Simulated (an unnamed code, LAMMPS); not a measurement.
## How well does each level of theory give the bulk modulus of antiferromagnetic bcc Cr?

Reference value: 194 GPa (measured, corrected for temperature and zero-point phonon effects, our sources range from 174 to 205; as tabulated in Levämäki et al. (2014), arXiv:1402.3671).

Question: What do Lennard-Jones uff-vdw, MEAM library.meam-Cr, PBE, r²SCAN, B3LYP (VWN-RPA form), HSE06, PBE0 give, and how far is each from the reference?

Answer: 
```json
[
 {"level (code)": "Lennard-Jones uff-vdw (LAMMPS)", "value (GPa)": "0.37", "cell (Å³/atom)": "18.37", "error (%)": "-100"},
 {"level (code)": "MEAM library.meam-Cr (LAMMPS)", "value (GPa)": "159", "cell (Å³/atom)": "12.01", "error (%)": "-18.0"},
 {"level (code)": "PBE (unnamed code)", "value (GPa)": "183", "cell (Å³/atom)": "11.77", "error (%)": "-5.7"},
 {"level (code)": "r²SCAN (unnamed code)", "value (GPa)": "107", "cell (Å³/atom)": "12.98", "error (%)": "-45"},
 {"level (code)": "B3LYP (VWN-RPA form) (unnamed code)", "value (GPa)": "91.4", "cell (Å³/atom)": "14.28", "error (%)": "-53"},
 {"level (code)": "HSE06 (unnamed code)", "value (GPa)": "89.2", "cell (Å³/atom)": "14.27", "error (%)": "-54"},
 {"level (code)": "PBE0 (unnamed code)", "value (GPa)": "101", "cell (Å³/atom)": "14.11", "error (%)": "-48"}
]
```

Leaving aside Lennard-Jones uff-vdw (doubt noted below): The levels aren't ranked against this reference (sources at odds).

Spin-polarised runs: PBE (opposed moments), r²SCAN (opposed moments), B3LYP (VWN-RPA form) (opposed moments), HSE06 (opposed moments), PBE0 (opposed moments). Lennard-Jones uff-vdw: this is a force field's van der Waals term alone, without bonds or charges. Lennard-Jones uff-vdw: pair potentials favour close packing, so symmetry can be all that holds this lattice. PBE, r²SCAN, B3LYP (VWN-RPA form), HSE06, PBE0: the commensurate order stands in for chromium's spin-density wave, and the size of the moments varies much between levels. B3LYP (VWN-RPA form), HSE06, PBE0: the cell is over a tenth larger than the published one. HSE06 and PBE0 end in a state of large moments (about 3.2 μB per atom, against 1.0 under PBE), on which their values rest. Under PBE0 this state also has a gap of 0.42 eV on the 10×10×10 k mesh, whereas real chromium is a metal. Each level is taken at its own relaxed cell. Cutoffs and k meshes differ between the levels. The unnamed code's density-functional and Hartree–Fock values are scalar-relativistic unless marked +SOC, with PAW data made under PBE.

Empirical potentials (MEAM library.meam-Cr) are fitted to chosen data: where that held the value shown, agreement is built in, and what lay outside the fit can be far off.

Differences are worked out from the printed values.

The unnamed code is an electronic-structure program.
